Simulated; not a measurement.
Cs:
```xyz
1
Lattice="-2.8796 2.8796 2.8796 2.8796 -2.8796 2.8796 2.8796 2.8796 -2.8796" Properties=species:S:1:pos:R:3 pbc="T T T"
Cs     0.0000     0.0000     0.0000
```

Relaxed with LDA. Special points in fractions of this cell's reciprocal vectors: Γ (0.000, 0.000, 0.000); H (0.500, -0.500, 0.500); N (0.000, 0.000, 0.500); P (0.250, 0.250, 0.250).

Q: List the band energies nearest the Fermi level at these points for LDA in a plane-wave PAW code.

A: In eV from the Fermi level; about four levels below and three above (degenerate sets whole), none deeper than 8.9 eV; points with the same levels are listed once.

```
k  below                     above
-  -----  ------------------------
Γ  -1.88            2.54 2.54 2.54
H      –  0.49 0.49 3.50 3.50 3.50
N  -0.08            1.17 1.57 3.45
P      –            1.06 1.06 1.06
```

Space group Im-3m (bcc (W type)). Symmetry was held in the LDA relaxation. The volume lies 13 % below the measured one (static lattice; 0 K; as given in Gábor I. Csonka, John P. Perdew, Adrienn Ruzsinszky et al., Physical Review B (2009), arXiv:0903.4037). Scalar-relativistic: spin–orbit coupling is off unless named, which matters more the heavier the elements.

Potentials: the later of the program's two PAW sets.
